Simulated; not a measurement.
Band gap of SnS (Pnma, No. 62) at several levels of theory

The measured gap is 1.08 eV ( temperature not stated, not corrected to a static lattice, compiled measured gap; kind and temperature not stated; as tabulated in Kothakonda et al. (2022), arXiv:2208.02841). The levels below leave out spin–orbit coupling, whose effect on the gap of SnS is small beside their distance from the measured value.

```csv
level (code),value (eV),cell (Å³/atom)
LDA,0.51,22.70
PBEsol,0.56,23.40
PBE-D3(BJ),[?],23.76
```

### Question
Complete the blanks.

### Answer

- PBE-D3(BJ), value (eV): 0.65

Computed values are for a static lattice. Spin–orbit coupling is included only where a level's name says +SOC; with heavier elements it mostly lowers gaps and can invert bands.  LDA, PBEsol, PBE-D3(BJ): the relaxation kept the Pnma symmetry, that of the phase stable at room temperature. Each level is taken at its own relaxed cell. The program's density-functional and Hartree–Fock values are scalar-relativistic unless marked +SOC, with PAW data made under PBE.
